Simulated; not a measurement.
fcc Al, treated with LDA (plane waves, PAW).

Numerical settings: plane-wave cutoff 520 eV, 28×28×28 k mesh, Fermi–Dirac smearing of a width set by the program, scalar-relativistic PAW data made under PBE.

Cell (relaxed at this level):

```
CELL_PARAMETERS angstrom
      0.00000     1.99113     1.99113
      1.99113     0.00000     1.99113
      1.99113     1.99113     0.00000
ATOMIC_POSITIONS crystal
  Al 0.00000 0.00000 0.00000
```

Question: Predict the elastic constant C12, Voigt–Reuss–Hill shear modulus (Hill average), elastic constant C11 and elastic constant C44.

Answer: 
- elastic constant C12: 69.3 GPa
- Voigt–Reuss–Hill shear modulus (Hill average): 26.9 GPa
- elastic constant C11: 115 GPa
- elastic constant C44: 30.2 GPa

Measured, for comparison: elastic constant C12 61.9 GPa, elastic constant C11 114 GPa, elastic constant C44 31.6 GPa (0 K, low-temperature values given for 0 K; zero-point effects included; as tabulated in Li et al. (2021), arXiv:2102.01972). Computed (rounded) less measured: elastic constant C12 +12 %, elastic constant C11 +0.9 %, elastic constant C44 -4 %.

Elastic constants are with the ions relaxed.

The computed numbers hold no vibrational or temperature effects.

Cost on a shared machine: very roughly 4 core-minutes.

The program is an electronic-structure code.
